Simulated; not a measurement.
# Si2H3 (quartet): correlated methods under varied settings

What do other methods and options give for Si2H3 (quartet) at this geometry, and how long do they take?

Computed with an electronic-structure code, Gaussian basis. Level: the settings change from run to run.

17 further runs of the same task are left out: 1 for a known fault of the program, 7 that didn't finish, 9 set aside as unsound or not needed.

**1. The system**

The geometry is a PBE0/def2-TZVP stationary point (not a proven minimum) of the parent state, kept for this charge and spin.

5 atoms, charge 0, spin multiplicity 4.

Atoms are counted from 1 here; the program's logs count them from 0.

Bond lengths: Si1–Si2 2.282 Å, Si1–H3 1.492 Å, Si1–H4 1.491 Å, Si2–H5 1.528 Å. Angles: Si2–Si1–H3 129.4°, Si2–Si1–H4 123.7°, H3–Si1–H4 106.9°, Si1–Si2–H5 86.8°.

**2. HF/cc-pVDZ**

The input, in.yaml:

```yaml
crystal:
  periodic: [false, false, false]
  atoms:
    - {symbol: Si, position_ang: [0.000000, 0.023519, 1.089742]}
    - {symbol: Si, position_ang: [0.000000, -0.076896, -1.189690]}
    - {symbol: H, position_ang: [0.000000, 1.216633, 1.985750]}
    - {symbol: H, position_ang: [0.000000, -1.180037, 1.969732]}
    - {symbol: H, position_ang: [0.000000, 1.450716, -1.170505]}
basis:
  gaussian: {orbitals: cc-pVDZ}
magnetization: {spin_polarized: false, initial_magnetization: 3}
hamiltonian: {xc: hf}
scf: {lower_state_search: off}
output: {orbitals: {seedname: orbitals}}
```

Started as:

```sh
dft run in.yaml --threads 1 --pin off --events-out ev --progress --plain --max-ram 2393MiB
```

The log of the run:

```text
Functional definition: HF
  name "HF"
  cite "Fock, Z. Phys. 61, 126 (1930) doi:10.1007/BF01340294"
  parent pbe
  exchange = exact_x
  correlation = 0
these checks for a lower state are left out or cut short: stability, starts, cluster_reference, orbital_swaps, neighbouring_geometries, increment
497 factors; integrals over basis functions are off by at most 1.3e-3 eV
mean field evaluation 1: about -15766.5613 eV, gradient 1.0e1 eV
mean field evaluation 2: about -15766.5654 eV, gradient 1.0e1 eV
mean field evaluation 4: about -15767.7100 eV, gradient 1.1e0 eV
mean field evaluation 8: about -15767.7373 eV, gradient 8.5e-4 eV
mean field -15767.73727852 eV, -579.4536572293 hartree, gradient 2.4e-6 eV, S^2 3.750000; 0 other end points of the search recorded, 0 dependent functions left out
reference -15767.73727852 eV, -579.4536572293 hartree; 17, 14 occupied and 34, 37 virtual orbitals, 497 factors
Total energy: -15767.73727852 eV, -579.4536572293 hartree
Checks for a lower state left out: stability, starts, cluster_reference, orbital_swaps, neighbouring_geometries, increment
```

It took 0.3 s on 1 thread of Arm Neoverse V1, shared host.

**3. MRCISD+Q(11,7)/STO-3G**

Changes to in.yaml since step 2:

```diff
@@ -9,6 +9,6 @@
 basis:
-  gaussian: {orbitals: cc-pVDZ}
+  gaussian: {orbitals: STO-3G}
 magnetization: {spin_polarized: false, initial_magnetization: 3}
-hamiltonian: {xc: hf}
+hamiltonian: {pseudopotentials: {relativity: scalar}}
+correlation: {method: fic_mrcisd_q, electrons: valence, active_space: {window: {electrons: 11, orbitals: 7}, states: [{multiplicity: 4, weights: [1, 1, 1, 1]}], root: 0}}
 scf: {lower_state_search: off}
-output: {orbitals: {seedname: orbitals}}
```

Same command.

The log of the run:

```text
Functional definition: HF
  name "HF"
  cite "Fock, Z. Phys. 61, 126 (1930) doi:10.1007/BF01340294"
  parent pbe
  exchange = exact_x
  correlation = 0
these checks for a lower state are left out or cut short: stability, starts, cluster_reference, orbital_swaps, neighbouring_geometries, increment
353 factors; integrals over basis functions are off by at most 2.7e-8 eV
mean field evaluation 1: about -15609.6560 eV, gradient 6.4e0 eV
mean field evaluation 2: about -15609.6699 eV, gradient 6.4e0 eV
mean field evaluation 4: about -15610.2933 eV, gradient 6.6e-1 eV
mean field evaluation 8: about -15610.3088 eV, gradient 3.0e-5 eV
mean field -15610.30881032 eV, -573.6682677318 hartree, gradient 6.1e-7 eV, S^2 3.750000; 0 other end points of the search recorded, 0 dependent functions left out
reference -15610.30881032 eV, -573.6682677318 hartree; 17, 14 occupied and 4, 7 virtual orbitals, 353 factors
state -15609.93433352 eV, -573.6545059632 hartree
state -15606.85730100 eV, -573.5414271039 hartree
state -15604.16251961 eV, -573.4423957146 hartree
state -15602.69894616 eV, -573.3886103824 hartree
contracted CI cycle   1: correlation 0.00000000 eV, 0.0000000000 hartree, residual 8.56e0 eV
contracted CI cycle   2: correlation -2.26915317 eV, -0.0833898408 hartree, residual 2.32e0 eV
contracted CI cycle   3: correlation -2.44083305 eV, -0.0896989603 hartree, residual 3.88e-1 eV
contracted CI cycle   4: correlation -2.44517229 eV, -0.0898584242 hartree, residual 8.24e-2 eV
contracted CI cycle   5: correlation -2.44537916 eV, -0.0898660265 hartree, residual 1.88e-2 eV
contracted CI cycle   6: correlation -2.44539137 eV, -0.0898664751 hartree, residual 4.69e-3 eV
contracted CI cycle   7: correlation -2.44539204 eV, -0.0898664998 hartree, residual 9.79e-4 eV
contracted CI cycle   8: correlation -2.44539207 eV, -0.0898665009 hartree, residual 2.18e-4 eV
state -15609.93433352 eV, -573.6545059632 hartree; corrected -15612.62174715 eV, -573.7532665926 hartree
contracted CI cycle   1: correlation 0.00000000 eV, 0.0000000000 hartree, residual 8.43e0 eV
contracted CI cycle   2: correlation -2.32987761 eV, -0.0856214230 hartree, residual 2.05e0 eV
contracted CI cycle   3: correlation -2.46911005 eV, -0.0907381207 hartree, residual 3.79e-1 eV
contracted CI cycle   4: correlation -2.47410202 eV, -0.0909215722 hartree, residual 9.84e-2 eV
contracted CI cycle   5: correlation -2.47452368 eV, -0.0909370678 hartree, residual 3.24e-2 eV
contracted CI cycle   6: correlation -2.47456627 eV, -0.0909386330 hartree, residual 9.98e-3 eV
contracted CI cycle   7: correlation -2.47457039 eV, -0.0909387843 hartree, residual 2.70e-3 eV
contracted CI cycle   8: correlation -2.47457065 eV, -0.0909387942 hartree, residual 7.35e-4 eV
contracted CI cycle   9: correlation -2.47457067 eV, -0.0909387949 hartree, residual 2.07e-4 eV
state -15606.85730100 eV, -573.5414271039 hartree; corrected -15609.59508505 eV, -573.6420388121 hartree
contracted CI cycle   1: correlation 0.00000000 eV, 0.0000000000 hartree, residual 8.30e0 eV
contracted CI cycle   2: correlation -2.24671930 eV, -0.0825654115 hartree, residual 2.12e0 eV
contracted CI cycle   3: correlation -2.42324317 eV, -0.0890525440 hartree, residual 7.71e-1 eV
contracted CI cycle   4: correlation -2.53959434 eV, -0.0933283705 hartree, residual 1.47e0 eV
contracted CI cycle   5: correlation -2.72043568 eV, -0.0999741671 hartree, residual 9.29e-1 eV
contracted CI cycle   6: correlation -1.64731738 eV, -0.0605377970 hartree, residual 2.93e0 eV
contracted CI cycle   7: correlation -1.90643318 eV, -0.0700601271 hartree, residual 6.55e-1 eV
contracted CI cycle   8: correlation -1.92072815 eV, -0.0705854578 hartree, residual 2.01e-1 eV
contracted CI cycle   9: correlation -1.92514785 eV, -0.0707478784 hartree, residual 2.06e-1 eV
contracted CI cycle  10: correlation -1.92810007 eV, -0.0708563706 hartree, residual 1.44e-1 eV
contracted CI cycle  11: correlation -1.93002203 eV, -0.0709270013 hartree, residual 2.52e-1 eV
contracted CI cycle  12: correlation -1.92659619 eV, -0.0708011042 hartree, residual 1.55e-1 eV
contracted CI cycle  13: correlation -1.92733742 eV, -0.0708283440 hartree, residual 5.07e-2 eV
contracted CI cycle  14: correlation -1.92749463 eV, -0.0708341210 hartree, residual 3.27e-2 eV
contracted CI cycle  15: correlation -1.92755077 eV, -0.0708361843 hartree, residual 1.66e-2 eV
contracted CI cycle  16: correlation -1.92756321 eV, -0.0708366415 hartree, residual 9.95e-3 eV
contracted CI cycle  17: correlation -1.92757571 eV, -0.0708371008 hartree, residual 2.09e-2 eV
contracted CI cycle  18: correlation -1.92755480 eV, -0.0708363325 hartree, residual 1.15e-2 eV
contracted CI cycle  19: correlation -1.92755955 eV, -0.0708365067 hartree, residual 4.67e-3 eV
contracted CI cycle  20: correlation -1.92756054 eV, -0.0708365435 hartree, residual 2.03e-3 eV
contracted CI cycle  21: correlation -1.92756074 eV, -0.0708365506 hartree, residual 9.75e-4 eV
contracted CI cycle  22: correlation -1.92756079 eV, -0.0708365525 hartree, residual 8.04e-4 eV
contracted CI cycle  23: correlation -1.92756109 eV, -0.0708365635 hartree, residual 5.61e-3 eV
contracted CI cycle  24: correlation -1.92756074 eV, -0.0708365507 hartree, residual 6.85e-4 eV
contracted CI cycle  25: correlation -1.92756077 eV, -0.0708365516 hartree, residual 3.67e-4 eV
contracted CI cycle  26: correlation -1.92756077 eV, -0.0708365519 hartree, residual 2.23e-4 eV
contracted CI cycle  27: correlation -1.92756078 eV, -0.0708365520 hartree, residual 1.17e-4 eV
contracted CI cycle  28: correlation -1.92756078 eV, -0.0708365520 hartree, residual 7.71e-5 eV
contracted CI cycle  29: correlation -1.92756078 eV, -0.0708365521 hartree, residual 1.85e-4 eV
contracted CI cycle  30: correlation -1.92756078 eV, -0.0708365520 hartree, residual 7.98e-5 eV
contracted CI cycle  31: correlation -1.92756078 eV, -0.0708365520 hartree, residual 2.75e-5 eV
contracted CI cycle  32: correlation -1.92756078 eV, -0.0708365520 hartree, residual 1.16e-5 eV
contracted CI cycle  33: correlation -1.92756078 eV, -0.0708365520 hartree, residual 5.10e-6 eV
state -15604.16251961 eV, -573.4423957146 hartree; corrected -15608.19429668 eV, -573.5905607891 hartree
contracted CI cycle   1: correlation 0.00000000 eV, 0.0000000000 hartree, residual 8.69e0 eV
contracted CI cycle   2: correlation -2.77292137 eV, -0.1019029809 hartree, residual 2.34e0 eV
contracted CI cycle   3: correlation -2.96649282 eV, -0.1090166005 hartree, residual 4.68e-1 eV
contracted CI cycle   4: correlation -2.97800612 eV, -0.1094397065 hartree, residual 1.87e-1 eV
contracted CI cycle   5: correlation -2.97995509 eV, -0.1095113298 hartree, residual 8.08e-2 eV
contracted CI cycle   6: correlation -2.98032442 eV, -0.1095249025 hartree, residual 3.62e-2 eV
contracted CI cycle   7: correlation -2.98040476 eV, -0.1095278549 hartree, residual 1.93e-2 eV
contracted CI cycle   8: correlation -2.98043111 eV, -0.1095288229 hartree, residual 1.12e-2 eV
contracted CI cycle   9: correlation -2.98043805 eV, -0.1095290782 hartree, residual 4.56e-3 eV
contracted CI cycle  10: correlation -2.98043912 eV, -0.1095291173 hartree, residual 2.05e-3 eV
contracted CI cycle  11: correlation -2.98043933 eV, -0.1095291253 hartree, residual 1.01e-3 eV
state -15602.69894616 eV, -573.3886103824 hartree; corrected -15606.19625224 eV, -573.5171340099 hartree
WARN: the results are in doubt because the state at -15604.16251961 eV, -573.4423957146 hartree has the weight 0.48 in contracted CI; more orbitals belong in the active space
Total energy: -15612.62174715 eV, -573.7532665926 hartree
Relativity: scalar
In doubt: the state at -15604.16251961 eV, -573.4423957146 hartree has the weight 0.48 in contracted CI; more orbitals belong in the active space
Checks for a lower state left out: stability, starts, cluster_reference, orbital_swaps, neighbouring_geometries, increment
```

Run time: 1.4 s. Hardware: 1 thread of Arm Neoverse V1, shared host.

From the report: 15 determinants; active occupations (of the averaged states) 2.00, 2.00, 1.75, 1.50, 1.50, 1.25, 1.00. The program marks this result as in doubt; its last lines say why.

**4. HF/6-31G**

The input, in.yaml:

```yaml
crystal:
  periodic: [false, false, false]
  atoms:
    - {symbol: Si, position_ang: [0.000000, 0.023519, 1.089742]}
    - {symbol: Si, position_ang: [0.000000, -0.076896, -1.189690]}
    - {symbol: H, position_ang: [0.000000, 1.216633, 1.985750]}
    - {symbol: H, position_ang: [0.000000, -1.180037, 1.969732]}
    - {symbol: H, position_ang: [0.000000, 1.450716, -1.170505]}
basis:
  gaussian: {orbitals: 6-31G}
magnetization: {spin_polarized: true, initial_magnetization: 3}
hamiltonian: {xc: hf}
scf: {lower_state_search: light}
output: {forces: true, orbitals: {seedname: orbitals}}
```

The command is unchanged.

The log of the run:

```text
Functional definition: HF
  name "HF"
  cite "Fock, Z. Phys. 61, 126 (1930) doi:10.1007/BF01340294"
  parent pbe
  exchange = exact_x
  correlation = 0
376 factors; integrals over basis functions are off by at most 2.1e-4 eV
mean field evaluation 1: about -15764.4875 eV, gradient 7.1e0 eV
mean field evaluation 2: about -15764.4933 eV, gradient 7.1e0 eV
mean field evaluation 4: about -15765.3902 eV, gradient 1.1e0 eV
mean field evaluation 8: about -15765.4415 eV, gradient 3.9e-4 eV
mean field -15765.44202041 eV, -579.3693080496 hartree, gradient 5.5e-5 eV, S^2 3.771731; 0 other end points of the search recorded, 0 dependent functions left out
the calculation of the forces begins
reference -15765.44202041 eV, -579.3693080496 hartree; 17, 14 occupied and 15, 18 virtual orbitals, 376 factors
Total energy: -15765.44202041 eV, -579.3693080496 hartree
Atom 0 at     0.000000     0.023519     1.089742 Å, force    -0.000000    -1.286132     2.517181 eV/Å
Atom 1 at     0.000000    -0.076896    -1.189690 Å, force    -0.000000     1.428599    -0.343954 eV/Å
Atom 2 at     0.000000     1.216633     1.985750 Å, force     0.000000     0.258289    -0.638609 eV/Å
Atom 3 at     0.000000    -1.180037     1.969732 Å, force     0.000000    -0.136421    -0.140662 eV/Å
Atom 4 at     0.000000     1.450716    -1.170505 Å, force     0.000000    -0.264335    -1.393956 eV/Å
Dipole moment:     0.000000    -0.079004    -0.303167 e Å
```

It took 0.42 s on 1 thread of Arm Neoverse V1, shared host.

From the report: ⟨S²⟩ of the determinant 3.772 (pure quartet: 3.75).

**5. CASSCF(5,5)/cc-pVDZ**

Changes to in.yaml since step 4:

```diff
@@ -9,6 +9,5 @@
 basis:
-  gaussian: {orbitals: 6-31G}
-magnetization: {spin_polarized: true, initial_magnetization: 3}
-hamiltonian: {xc: hf}
-scf: {lower_state_search: light}
-output: {forces: true, orbitals: {seedname: orbitals}}
+  gaussian: {orbitals: cc-pVDZ}
+magnetization: {spin_polarized: false, initial_magnetization: 3}
+correlation: {active_space: {window: {electrons: 5, orbitals: 5}, states: [{multiplicity: 4, weights: [1, 1]}], root: 0}}
+accuracy: high
```

Launched as before.

The log of the run:

```text
Functional definition: HF
  name "HF"
  cite "Fock, Z. Phys. 61, 126 (1930) doi:10.1007/BF01340294"
  parent pbe
  exchange = exact_x
  correlation = 0
1123 factors; integrals over basis functions are off by at most 3.5e-9 eV
mean field evaluation 1: about -15766.5527 eV, gradient 1.0e1 eV
mean field evaluation 2: about -15766.5631 eV, gradient 1.0e1 eV
mean field evaluation 4: about -15767.7079 eV, gradient 1.1e0 eV
mean field evaluation 8: about -15767.7373 eV, gradient 9.8e-4 eV
mean field -15767.73734794 eV, -579.4536597805 hartree, gradient 1.6e-8 eV, S^2 3.750000; 0 other end points of the search recorded, 0 dependent functions left out
reference -15767.73734794 eV, -579.4536597805 hartree; 17, 14 occupied and 34, 37 virtual orbitals, 1123 factors
state -15767.84776349 eV, -579.4577174771 hartree
state -15765.45594527 eV, -579.3698197787 hartree
Total energy: -15767.84776349 eV, -579.4577174771 hartree
```

Wall time 2.3 s (1 thread of Arm Neoverse V1, shared host).

From the report: 25 determinants; active occupations (of the averaged states) 1.96, 1.01, 1.01, 0.53, 0.50.

**6. CCSD(T) on UHF/6-31G**

Changes to in.yaml since step 5:

```diff
@@ -9,5 +9,5 @@
 basis:
-  gaussian: {orbitals: cc-pVDZ}
-magnetization: {spin_polarized: false, initial_magnetization: 3}
-correlation: {active_space: {window: {electrons: 5, orbitals: 5}, states: [{multiplicity: 4, weights: [1, 1]}], root: 0}}
-accuracy: high
+  gaussian: {orbitals: 6-31G}
+magnetization: {spin_polarized: true, initial_magnetization: 3}
+correlation: {method: ccsd_t, electrons: valence}
+output: {forces: true}
```

The command is unchanged.

The log of the run:

```text
Functional definition: HF
  name "HF"
  cite "Fock, Z. Phys. 61, 126 (1930) doi:10.1007/BF01340294"
  parent pbe
  exchange = exact_x
  correlation = 0
376 factors; integrals over basis functions are off by at most 2.1e-4 eV
mean field evaluation 1: about -15764.4875 eV, gradient 7.1e0 eV
mean field evaluation 2: about -15764.4933 eV, gradient 7.1e0 eV
mean field evaluation 4: about -15765.3902 eV, gradient 1.1e0 eV
mean field evaluation 8: about -15765.4415 eV, gradient 3.9e-4 eV
mean field evaluation 16: about -15765.3820 eV, gradient 1.1e0 eV
mean field evaluation 32: about -15762.6727 eV, gradient 5.4e-3 eV
mean field evaluation 64: about -15762.6727 eV, gradient 9.0e-3 eV
mean field -15765.44202041 eV, -579.3693080496 hartree, gradient 1.2e-6 eV, S^2 3.771731; 2 other end points of the search recorded, 0 dependent functions left out
determinant -15765.44202041 eV, -579.3693080496 hartree, with singles and doubles -15768.23565445 eV, -579.4719722069 hartree
determinant -15762.67267378 eV, -579.2675364381 hartree, with singles and doubles -15765.65199829 eV, -579.3770245943 hartree
determinant -15762.45338111 eV, -579.2594775812 hartree, with singles and doubles -15765.50388494 eV, -579.3715815293 hartree
10 core orbitals not correlated: weight in the atoms' cores, before any rotation towards them, 1.000 or more for the frozen orbitals, at most 0.000 for the correlated occupied ones
reference -15765.44202041 eV, -579.3693080496 hartree; 7, 4 occupied and 15, 18 virtual orbitals, 376 factors
second order -1.98460970 eV of doubles, -0.00000000 eV of singles
cycle   1  -2.79367892 eV  change   -4.5e-5 eV  update   7.0e-4
cycle   2  -2.79379781 eV  change   -1.2e-4 eV  update   5.1e-4
cycle   3  -2.79383086 eV  change   -3.3e-5 eV  update   2.2e-4
cycle   4  -2.79384390 eV  change   -1.3e-5 eV  update   1.2e-4
cycle   5  -2.79390588 eV  change   -6.2e-5 eV  update   4.5e-5
cycle   6  -2.79393521 eV  change   -2.9e-5 eV  update   2.0e-5
cycle   7  -2.79393011 eV  change    5.1e-6 eV  update   9.4e-6
cycle   8  -2.79391523 eV  change    1.5e-5 eV  update   3.1e-6
cycle   9  -2.79391341 eV  change    1.8e-6 eV  update   9.9e-7
perturbative correction -0.04405006 eV, -0.0016188097 hartree
the calculation of the forces begins
Total energy: -15768.27998387 eV, -579.4736012833 hartree
Atom 0 at     0.000000     0.023519     1.089742 Å, force     0.000000    -1.231597     2.276348 eV/Å
Atom 1 at     0.000000    -0.076896    -1.189690 Å, force    -0.000000     0.807608    -0.854345 eV/Å
Atom 2 at     0.000000     1.216633     1.985750 Å, force     0.000000     0.639832    -0.290966 eV/Å
Atom 3 at     0.000000    -1.180037     1.969732 Å, force     0.000000    -0.454893     0.126439 eV/Å
Atom 4 at     0.000000     1.450716    -1.170505 Å, force    -0.000000     0.239051    -1.257476 eV/Å
Dipole moment:     0.000000    -0.044758    -0.233024 e Å
```

Wall time 1.5 s (1 thread of Arm Neoverse V1, shared host).

From the report: ⟨S²⟩ of the determinant 3.772 (pure quartet: 3.75); correlation -2.8380 eV; T1 0.012; largest double amplitude 0.05.

**7. HF/cc-pVDZ**

Changes to in.yaml since step 6:

```diff
@@ -9,5 +9,7 @@
 basis:
-  gaussian: {orbitals: 6-31G}
+  gaussian: {orbitals: cc-pVDZ}
 magnetization: {spin_polarized: true, initial_magnetization: 3}
-correlation: {method: ccsd_t, electrons: valence}
-output: {forces: true}
+hamiltonian: {xc: hf, pseudopotentials: {relativity: scalar}}
+accuracy: high
+scf: {lower_state_search: full}
+output: {orbitals: {seedname: orbitals}}
```

Same command.

The log of the run:

```text
Functional definition: HF
  name "HF"
  cite "Fock, Z. Phys. 61, 126 (1930) doi:10.1007/BF01340294"
  parent pbe
  exchange = exact_x
  correlation = 0
1122 factors; integrals over basis functions are off by at most 3.5e-9 eV
mean field evaluation 1: about -15796.1212 eV, gradient 8.7e0 eV
mean field evaluation 2: about -15796.1359 eV, gradient 8.7e0 eV
mean field evaluation 4: about -15797.3759 eV, gradient 1.2e0 eV
mean field evaluation 8: about -15797.4241 eV, gradient 5.3e-3 eV
mean field evaluation 16: about -15746.8366 eV, gradient 9.3e1 eV
mean field evaluation 32: about -15785.5307 eV, gradient 5.3e-1 eV
mean field evaluation 64: about -15794.8685 eV, gradient 3.2e-4 eV
mean field evaluation 96: about -15794.8685 eV, gradient 1.9e-2 eV
mean field evaluation 128: about -15794.8684 eV, gradient 7.6e-3 eV
mean field evaluation 160: about -15787.6485 eV, gradient 1.9e1 eV
mean field -15797.42410397 eV, -580.5446279421 hartree, gradient 1.7e-8 eV, S^2 3.776638; 8 other end points of the search recorded, 0 dependent functions left out
reference -15797.42410397 eV, -580.5446279421 hartree; 17, 14 occupied and 34, 37 virtual orbitals, 1122 factors
Total energy: -15797.42410397 eV, -580.5446279421 hartree
Relativity: scalar
```

It took 3.1 s on 1 thread of Arm Neoverse V1, shared host.

From the report: ⟨S²⟩ of the determinant 3.777 (pure quartet: 3.75).

**8. CASSCF(5,4)/cc-pVDZ**

Changes to in.yaml since step 7:

```diff
@@ -10,6 +10,3 @@
   gaussian: {orbitals: cc-pVDZ}
-magnetization: {spin_polarized: true, initial_magnetization: 3}
-hamiltonian: {xc: hf, pseudopotentials: {relativity: scalar}}
-accuracy: high
-scf: {lower_state_search: full}
-output: {orbitals: {seedname: orbitals}}
+magnetization: {spin_polarized: false, initial_magnetization: 3}
+correlation: {active_space: {window: {electrons: 5, orbitals: 4}}}
```

The command is unchanged.

The log of the run:

```text
Functional definition: HF
  name "HF"
  cite "Fock, Z. Phys. 61, 126 (1930) doi:10.1007/BF01340294"
  parent pbe
  exchange = exact_x
  correlation = 0
497 factors; integrals over basis functions are off by at most 1.3e-3 eV
mean field evaluation 1: about -15766.5613 eV, gradient 1.0e1 eV
mean field evaluation 2: about -15766.5654 eV, gradient 1.0e1 eV
mean field evaluation 4: about -15767.7100 eV, gradient 1.1e0 eV
mean field evaluation 8: about -15767.7373 eV, gradient 8.5e-4 eV
mean field -15767.73727852 eV, -579.4536572293 hartree, gradient 2.4e-6 eV, S^2 3.750000; 0 other end points of the search recorded, 0 dependent functions left out
reference -15767.73727852 eV, -579.4536572293 hartree; 17, 14 occupied and 34, 37 virtual orbitals, 497 factors
state -15767.73727852 eV, -579.4536572293 hartree
Total energy: -15767.73727852 eV, -579.4536572293 hartree
```

Run time: 1.8 s. Hardware: 1 thread of Arm Neoverse V1, shared host.

From the report: 4 determinants; active occupations 2.00, 1.00, 1.00, 1.00. With so small a space the active step adds no correlation: the energy is the mean field's.

(Continued in part 2 of 2.)
